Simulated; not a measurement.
**AlMgH (singlet): correlated methods under varied settings at scale of all distances = 2.036**

Aim: run AlMgH (singlet) at one geometry under a spread of methods and options, and see what each costs and gives.

Method: the settings change from run to run; program: unnamed code, Gaussian basis.

12 further runs of the same task are left out: 2 for a known fault of the program, 7 that didn't finish, 3 set aside as unsound or not needed. Runs told in other sessions of the task aren't counted.

## (1) The geometry

The geometry derives from a PBE0/def2-TZVP stationary point (not a proven minimum). All distances are scaled together.

3 atoms, charge 0, spin multiplicity 1.

Atoms are counted from 1 here; the program's logs count them from 0.

No contacts short enough for the rule that draws bonds.

As a file:

| atom | x (Å) | y (Å) | z (Å) |
| --- | --- | --- | --- |
| Al1 | 0.0000 | -0.1146 | 2.7639 |
| Mg2 | 0.0000 | 0.0010 | -3.1247 |
| H3 | 0.0000 | 3.0436 | 1.3615 |

## (2) HF/def2-SVPD

File in.yaml:

```yaml
crystal:
  periodic: [false, false, false]
  atoms:
    - {symbol: Al, position_ang: [0.000000, -0.114612, 2.763875]}
    - {symbol: Mg, position_ang: [0.000000, 0.001016, -3.124704]}
    - {symbol: H, position_ang: [0.000000, 3.043559, 1.361523]}
basis:
  gaussian: {orbitals: def2-SVPD, point_charges: [{charge: 1.00, position_ang: [4.754, 0.854, -0.904]}]}
magnetization: {spin_polarized: false}
hamiltonian: {xc: hf}
scf: {lower_state_search: light}
output: {orbitals: {seedname: orbitals}}
```

On the command line:

```sh
> dft run in.yaml --threads 1 --pin off --events-out ev --progress --plain --max-ram 2393MiB
```

The program printed:

```text
Functional definition: HF
  name "HF"
  cite "Fock, Z. Phys. 61, 126 (1930) doi:10.1007/BF01340294"
  parent pbe
  exchange = exact_x
  correlation = 0
587 factors; their error is unknown
mean field evaluation 1: about -12019.6439 eV, gradient 1.1e1 eV
mean field evaluation 2: about -12021.1397 eV, gradient 2.5e0 eV
mean field evaluation 4: about -12021.1945 eV, gradient 1.1e-1 eV
mean field evaluation 8: about -12021.8208 eV, gradient 4.5e-2 eV
mean field -12021.82083772 eV, -441.7937671034 hartree, gradient 4.9e-5 eV, S^2 0.000000; 0 other end points of the search recorded, 0 dependent functions left out
reference -12021.82083772 eV, -441.7937671034 hartree; 13, 13 occupied and 40, 40 virtual orbitals, 587 factors
Total energy: -12021.82083772 eV, -441.7937671034 hartree
```

Run time: 0.24 s. Hardware: 1 thread of Arm Neoverse V1, shared host.

## (3) HF/STO-3G

File in.yaml:

```yaml
crystal:
  periodic: [false, false, false]
  atoms:
    - {symbol: Al, position_ang: [0.000000, -0.114612, 2.763875]}
    - {symbol: Mg, position_ang: [0.000000, 0.001016, -3.124704]}
    - {symbol: H, position_ang: [0.000000, 3.043559, 1.361523]}
basis:
  gaussian: {orbitals: STO-3G}
magnetization: {spin_polarized: true, initial_magnetization: 0}
hamiltonian: {xc: hf}
accuracy: high
output: {orbitals: {seedname: orbitals}}
```

The command is unchanged.

The program printed:

```text
Functional definition: HF
  name "HF"
  cite "Fock, Z. Phys. 61, 126 (1930) doi:10.1007/BF01340294"
  parent pbe
  exchange = exact_x
  correlation = 0
275 factors; integrals over basis functions are off by at most 6.2e-9 eV
mean field evaluation 1: about -11869.6210 eV, gradient 4.7e0 eV
mean field evaluation 2: about -11869.6231 eV, gradient 4.7e0 eV
mean field evaluation 4: about -11870.9101 eV, gradient 7.5e-1 eV
mean field evaluation 8: about -11870.9247 eV, gradient 3.1e-4 eV
mean field evaluation 16: about -11873.2633 eV, gradient 1.2e0 eV
mean field evaluation 32: about -11873.2791 eV, gradient 2.3e-8 eV
mean field evaluation 64: about -11873.2075 eV, gradient 5.4e-5 eV
mean field evaluation 96: about -11870.9247 eV, gradient 9.2e-3 eV
mean field -11873.27906865 eV, -436.3349577754 hartree, gradient 4.9e-8 eV, S^2 0.970145; 7 other end points of the search recorded, 0 dependent functions left out
reference -11873.27906865 eV, -436.3349577754 hartree; 13, 13 occupied and 6, 6 virtual orbitals, 275 factors
Total energy: -11873.27906865 eV, -436.3349577754 hartree
```

It took 0.3 s on 1 thread of Arm Neoverse V1, shared host.

From the report: ⟨S²⟩ of the determinant 0.970 (pure singlet: 0.00). The determinant of HF (⟨S²⟩ 0.97) is far from a pure spin state, so its energy mixes those of several spin states; that is harmless only where they are near-degenerate.

## (4) MP2 on RHF/def2-SVP

File in.yaml:

```yaml
crystal:
  periodic: [false, false, false]
  atoms:
    - {symbol: Al, position_ang: [0.000000, -0.114612, 2.763875]}
    - {symbol: Mg, position_ang: [0.000000, 0.001016, -3.124704]}
    - {symbol: H, position_ang: [0.000000, 3.043559, 1.361523]}
basis:
  gaussian: {orbitals: def2-SVP}
magnetization: {spin_polarized: false}
correlation: {method: mp2, electrons: outside_noble_gas}
```

Same command.

The program printed (excerpt; [...] marks lines left out):

```text
Functional definition: HF
  name "HF"
  cite "Fock, Z. Phys. 61, 126 (1930) doi:10.1007/BF01340294"
  parent pbe
[...]
355 factors; integrals over basis functions are off by at most 2.4e-4 eV
[...]
mean field -12021.48417352 eV, -441.7813949221 hartree, gradient 2.6e-6 eV, S^2 0.000000; 3 other end points of the search recorded, 0 dependent functions left out; unrestricted orbitals would lower it
unrestricted determinant -12022.72324345 eV, -441.8269299024 hartree, S^2 0.9162
10 core orbitals not correlated: weight in the atoms' cores, before any rotation towards them, 1.000 or more for the frozen orbitals, at most 0.000 for the correlated occupied ones
reference -12021.48417352 eV, -441.7813949221 hartree; 3, 3 occupied and 28, 28 virtual orbitals, 355 factors
second order -2.11075024 eV of doubles, -0.00000000 eV of singles
Total energy: -12023.59492376 eV, -441.8589635628 hartree
```

Wall time 0.48 s (1 thread of Arm Neoverse V1, shared host).

## (5) CASSCF(4,6)/STO-3G

Changes to in.yaml since step 4:

```diff
@@ -7,4 +7,4 @@
 basis:
-  gaussian: {orbitals: def2-SVP}
-magnetization: {spin_polarized: false}
-correlation: {method: mp2, electrons: outside_noble_gas}
+  gaussian: {orbitals: STO-3G}
+correlation: {active_space: {window: {electrons: 4, orbitals: 6}}}
+accuracy: high
```

The command is unchanged.

The program printed:

```text
Functional definition: HF
  name "HF"
  cite "Fock, Z. Phys. 61, 126 (1930) doi:10.1007/BF01340294"
  parent pbe
  exchange = exact_x
  correlation = 0
275 factors; integrals over basis functions are off by at most 6.2e-9 eV
mean field evaluation 1: about -11869.6210 eV, gradient 6.7e0 eV
mean field evaluation 2: about -11869.6231 eV, gradient 6.7e0 eV
mean field evaluation 4: about -11870.9101 eV, gradient 1.1e0 eV
mean field evaluation 8: about -11870.9247 eV, gradient 3.9e-4 eV
mean field -11870.92474047 eV, -436.2484378106 hartree, gradient 8.1e-9 eV, S^2 0.000000; 0 other end points of the search recorded, 0 dependent functions left out
reference -11870.92474047 eV, -436.2484378106 hartree; 13, 13 occupied and 6, 6 virtual orbitals, 275 factors
state -11874.35263635 eV, -436.3744106606 hartree
the orbitals are reached from a further start. From the first start the search ends at -11874.07278518 eV, -436.3641263199 hartree
Total energy: -11874.35263635 eV, -436.3744106606 hartree
```

Wall time 0.93 s (1 thread of Arm Neoverse V1, shared host).

From the report: 225 determinants; active occupations 1.90, 1.33, 0.67, 0.03, 0.03, 0.03.

## (6) BCCD(T) on RHF/cc-pVDZ

Changes to in.yaml since step 5:

```diff
@@ -7,4 +7,5 @@
 basis:
-  gaussian: {orbitals: STO-3G}
-correlation: {active_space: {window: {electrons: 4, orbitals: 6}}}
-accuracy: high
+  gaussian: {orbitals: cc-pVDZ}
+magnetization: {spin_polarized: false}
+correlation: {method: bccd_t, electrons: outside_noble_gas}
+scf: {lower_state_search: off}
```

The command is unchanged.

The program printed (excerpt; [...] marks lines left out):

```text
Functional definition: HF
  name "HF"
  cite "Fock, Z. Phys. 61, 126 (1930) doi:10.1007/BF01340294"
  parent pbe
[...]
390 factors; integrals over basis functions are off by at most 4.2e-4 eV
[...]
mean field -12025.77579594 eV, -441.9391091371 hartree, gradient 1.0e-6 eV, S^2 0.000000; 0 other end points of the search recorded, 0 dependent functions left out
10 core orbitals not correlated: weight in the atoms' cores, before any rotation towards them, 1.000 or more for the frozen orbitals, at most 0.000 for the correlated occupied ones
reference -12025.77579594 eV, -441.9391091371 hartree; 3, 3 occupied and 28, 28 virtual orbitals, 390 factors
second order -2.18023692 eV of doubles, -0.00000000 eV of singles
cycle   1  -2.84083018 eV  change   -6.6e-1 eV  update   1.5e-1
[...]
cycle  18  -3.55870827 eV  change    4.9e-6 eV  update   4.1e-6
perturbative correction -0.14584952 eV, -0.0053598711 hartree
Total energy: -12029.48035373 eV, -442.0752491250 hartree
Checks for a lower state left out: stability, starts, cluster_reference, orbital_swaps, neighbouring_geometries, increment
```

It took 0.45 s on 1 thread of Arm Neoverse V1, shared host.

From the report: correlation -3.7046 eV; largest double amplitude 0.42.

## (7) CCSD(T)/6-31G

File in.yaml:

```yaml
crystal:
  periodic: [false, false, false]
  atoms:
    - {symbol: Al, position_ang: [0.000000, -0.114612, 2.763875]}
    - {symbol: Mg, position_ang: [0.000000, 0.001016, -3.124704]}
    - {symbol: H, position_ang: [0.000000, 3.043559, 1.361523]}
basis:
  gaussian: {orbitals: 6-31G}
magnetization: {spin_polarized: true, initial_magnetization: 0}
hamiltonian: {xc: {name: B3LYP}}
correlation: {method: ccsd_t, electrons: all}
output: {forces: true}
```

Launched as before.

The program printed (excerpt; [...] marks lines left out):

```text
Functional definition: B3LYP
  name "B3LYP"
  cite "Stephens, Devlin, Chabalowski & Frisch, J. Phys. Chem. 98, 11623 (1994) doi:10.1021/j100096a001"
  cite "Becke, Phys. Rev. A 38, 3098 (1988) doi:10.1103/PhysRevA.38.3098"
  cite "Lee, Yang & Parr, Phys. Rev. B 37, 785 (1988) doi:10.1103/PhysRevB.37.785"
  cite "Vosko, Wilk & Nusair, Can. J. Phys. 58, 1200 (1980) doi:10.1139/p80-159"
[...]
303 factors; integrals over basis functions are off by at most 2.2e-4 eV
[...]
mean field -12053.60057419 eV, -442.9616508775 hartree, gradient 8.9e-6 eV, S^2 0.569040; 11 other end points of the search recorded, 0 dependent functions left out
reference -12025.57411538 eV, -441.9316975134 hartree; 13, 13 occupied and 15, 15 virtual orbitals, 303 factors
second order -1.40000265 eV of doubles, -0.26111154 eV of singles
cycle   1  -2.12161901 eV  change   -4.6e-1 eV  update   1.0e-1
[...]
cycle  29  -2.62844738 eV  change    9.7e-9 eV  update   8.5e-8
perturbative correction -0.03967495 eV, -0.0014580276 hartree
[...]
Total energy: -12028.24223772 eV, -442.0297492007 hartree
Atom 0 at     0.000000    -0.114612     2.763875 Å, force     0.000000     0.639734    -0.289616 eV/Å
Atom 1 at     0.000000     0.001016    -3.124704 Å, force    -0.000000     0.004311     0.012117 eV/Å
Atom 2 at     0.000000     3.043559     1.361523 Å, force    -0.000000    -0.644046     0.277499 eV/Å
Dipole moment:     0.000000    -0.339953     0.178448 e Å
```

It took 14 s on 1 thread of Arm Neoverse V1, shared host.

From the report: ⟨S²⟩ of the determinant 0.569 (pure singlet: 0.00); correlation -2.6681 eV; T1 0.038; largest double amplitude 0.26. The determinant of CCSD(T) (⟨S²⟩ 0.57) is far from a pure spin state, so its energy mixes those of several spin states; high orders of coupled cluster remove much of that, low ones don't. The orbitals are Kohn-Sham ones, so correlation energy and T1 don't compare with those on Hartree-Fock orbitals.

## (8) All runs side by side

Where basis and cores are those of an earlier FCI/cc-pVDZ run (-12029.5150 eV), and the records show the same count of frozen orbitals and kind of state, the miss against it is given; a blank cell means that this couldn't be shown.

| level | correlated | functions | energy (eV) | from FCI (meV) | time |
| --- | --- | --- | --- | --- | --- |
| HF/def2-SVPD (beside a point charge) |  | 53 | -12021.8208 |  | 0.24 s |
| HF/STO-3G |  | 19 | -11873.2791 |  | 0.3 s |
| MP2 on RHF/def2-SVP | outside noble gas | 41 | -12023.5949 |  | 0.48 s |
| CASSCF(4,6)/STO-3G |  | 19 | -11874.3526 |  | 0.93 s |
| BCCD(T) on RHF/cc-pVDZ | outside noble gas | 41 | -12029.4804 | 34.7 | 0.45 s |
| CCSD(T)/6-31G (on B3LYP orbitals) | all | 28 | -12028.2422 |  | 14 s |

## (9) Summary of results

| quantity | value |
| --- | --- |
| runs | 6 |
| quickest | HF/def2-SVPD (beside a point charge), 0.24 s |
| slowest | CCSD(T)/6-31G (on B3LYP orbitals), 14 s |

Total energies in different bases, with other cores or another treatment of relativity can't be set against each other. CCSD(T)/6-31G (on B3LYP orbitals) took 56 times as long as HF/def2-SVPD (beside a point charge); the jobs differ in more than the method.
